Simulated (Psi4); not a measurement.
# C3HN (cyanoacetylene): BHLYP/def2-SVPD

What is the vertical singlet–triplet gap of C3HN (cyanoacetylene) at BHLYP/def2-SVPD? 

Program for the calculation: Psi4 1.11.

4 further runs of the same task are left out: 4 set aside as unsound or not needed.

**Experimental background.**

NIST CCCBDB quotes, for the gas: dipole moment 3.72 D.

The runs below are set against these values where they give the same quantity.

## Step 1: The molecule

C3HN: 5 atoms, total charge 0, spin state singlet. As SMILES, `C#CC#N`. The shape is that of a PBE0-D4/def2-TZVP optimisation.

Bond lengths: C1–C2 1.201 Å, C2–C3 1.369 Å, C3–N4 1.154 Å, C1–H5 1.066 Å. Angles: C1–C2–C3 180.0°, C2–C3–N4 180.0°, C2–C1–H5 179.9°.

## Step 2: The energy at BHLYP/def2-SVPD

The input, calc.dat:

```
memory 1600 mb

molecule m {
  0 1
  C     -0.137800     1.253000     0.148800
  C     -0.000300     0.068900     0.002100
  C      0.157500    -1.280600    -0.165000
  N      0.291100    -2.418400    -0.305600
  H     -0.260600     2.303500     0.278300
  symmetry c1
}

set globals {
  basis                def2-SVPD
  puream               true
  e_convergence        1e-09
  d_convergence        1e-08
  scf_type             pk
  dft_radial_points    99
  dft_spherical_points 590
}

result = energy("bhhlyp")
```

On the command line:

```bash
$ psi4 calc.dat calc.out -n 1
```

calc.out:

```text
[...]
  Running in c1 symmetry.
[...]
  Nuclear repulsion =   77.250015080974137
[...]
  Multiplicity = 1
[...]
  Nalpha       = 13
  Nbeta        = 13
[...]
    Number of basis functions: 88
[...]
   @RKS iter   1:  -169.23918715783293   -7.73730e-01   5.13377e-03 ADIIS/DIIS
[...]
   @RKS iter  11:  -169.34449647029876   -1.33582e-12   1.89408e-09 DIIS
[...]
    Orbital Energies [Eh]
    ---------------------
    Doubly Occupied:
       1A    -14.846354     2A    -10.675415     3A    -10.665403
       4A    -10.662376     5A     -1.056343     6A     -0.925229
       7A     -0.778617     8A     -0.646207     9A     -0.475350
      10A     -0.475350    11A     -0.473915    12A     -0.371919
      13A     -0.371919
[...]
  @RKS Final Energy:  -169.34449647029876
   => Energetics <=
    Nuclear Repulsion Energy =             77.2500150809741370
    One-Electron Energy =                -379.6243140328763275
    Two-Electron Energy =                 145.1247248932268690
    DFT Exchange-Correlation Energy =     -12.0949224116234593
    Empirical Dispersion Energy =           0.0000000000000000
    VV10 Nonlocal Energy =                  0.0000000000000000
    Total Energy =                       -169.3444964702987647
[...]
 Multipole Moments:
 ------------------------------------------------------------------------------------
     Multipole            Electronic (a.u.)      Nuclear  (a.u.)        Total (a.u.)
 ------------------------------------------------------------------------------------
 L = 1.  Multiply by 2.5417464519 to convert [e a0] to [Debye]
 Dipole X            :          0.1378268           -0.3192847           -0.1814579
 Dipole Y            :         -1.1848735            2.7353105            1.5504370
 Dipole Z            :         -0.1465479            0.3381480            0.1916000
 Magnitude           :                                                    1.5727341
[...]
```

Run time: 12 s. Hardware: 1 thread of AMD EPYC 7R43 (Zen 3), shared host; peak memory 0.96 GiB.

## Step 3: The triplet, same level

The input, c3hn.inp:

```
memory 1.6 GB

molecule {
  0 3
  C     -0.137800     1.253000     0.148800
  C     -0.000300     0.068900     0.002100
  C      0.157500    -1.280600    -0.165000
  N      0.291100    -2.418400    -0.305600
  H     -0.260600     2.303500     0.278300
  symmetry c1
}

set reference uks
set puream true
set e_convergence 1e-09
set d_convergence 1e-08
set scf_type pk
set dft_radial_points 99
set dft_spherical_points 590
set maxiter 100

energy("bhhlyp/def2-SVPD")
print_variables()
```

On the command line:

```bash
$ psi4 c3hn.inp c3hn.out -n 1
```

c3hn.out:

```text
[...]
  Running in c1 symmetry.
[...]
  Nuclear repulsion =   77.250015080974137
[...]
  Multiplicity = 3
[...]
  Nalpha       = 14
  Nbeta        = 12
[...]
    Number of basis functions: 88
[...]
   @UKS iter   1:  -169.07644495303455   -6.10988e-01   4.58166e-03 ADIIS/DIIS
[...]
   @UKS iter  20:  -169.17898765124733   -3.35376e-12   5.78805e-09 DIIS
[...]
   @S^2 Observed:                2.024427613E+00
[...]
    Orbital Energies [Eh]
    ---------------------
    Alpha Occupied:
       1A    -14.843698     2A    -10.687412     3A    -10.673198
       4A    -10.664956     5A     -1.072844     6A     -0.969111
       7A     -0.787993     8A     -0.657236     9A     -0.526154
      10A     -0.482312    11A     -0.480757    12A     -0.447051
      13A     -0.390760    14A     -0.204473
    Alpha Virtual:
      15A     -0.025566    16A      0.036589    17A      0.063458
      18A      0.115021    19A      0.129573    20A      0.157176
      21A      0.189875    22A      0.219103    23A      0.219300
      24A      0.219522    25A      0.243752    26A      0.258171
[...]
  @UKS Final Energy:  -169.17898765124733
   => Energetics <=
    Nuclear Repulsion Energy =             77.2500150809741370
    One-Electron Energy =                -379.3398641912023663
    Two-Electron Energy =                 145.0198877544385141
    DFT Exchange-Correlation Energy =     -12.1090262954576229
    Empirical Dispersion Energy =           0.0000000000000000
    VV10 Nonlocal Energy =                  0.0000000000000000
    Total Energy =                       -169.1789876512473256
[...]
 Multipole Moments:
 ------------------------------------------------------------------------------------
     Multipole            Electronic (a.u.)      Nuclear  (a.u.)        Total (a.u.)
 ------------------------------------------------------------------------------------
 L = 1.  Multiply by 2.5417464519 to convert [e a0] to [Debye]
 Dipole X            :          0.1319440           -0.3192847           -0.1873407
 Dipole Y            :         -1.1349423            2.7353105            1.6003682
 Dipole Z            :         -0.1403800            0.3381480            0.1977680
 Magnitude           :                                                    1.6233875
[...]
```

Run time: 31 s. Hardware: 1 thread of AMD EPYC 7R43 (Zen 3), shared host; peak memory 0.97 GiB.

## Step 4: What came out

At BHLYP/def2-SVPD:

```
                                        quantity          value
                           singlet: total energy  -169.34450 Eh
                          singlet: dipole moment         4.00 D
                            singlet: HOMO energy      -10.12 eV
                            singlet: LUMO energy       -0.53 eV
                          singlet: HOMO–LUMO gap        9.59 eV
                           triplet: total energy  -169.17899 Eh
                          triplet: dipole moment         4.13 D
     triplet: HOMO energy (highest over α and β)       -5.56 eV
      triplet: LUMO energy (lowest over α and β)       -4.91 eV
                                   triplet: ⟨S²⟩          2.024
vertical energy of the triplet above the singlet       4.504 eV
```

At this shape the triplet lies 4.50 eV (435 kJ/mol) above the singlet. At BHLYP/def2-SVPD: The measured dipole moment is 3.72 D (NIST CCCBDB); the computed value is 0.28 D (7 %) too high.
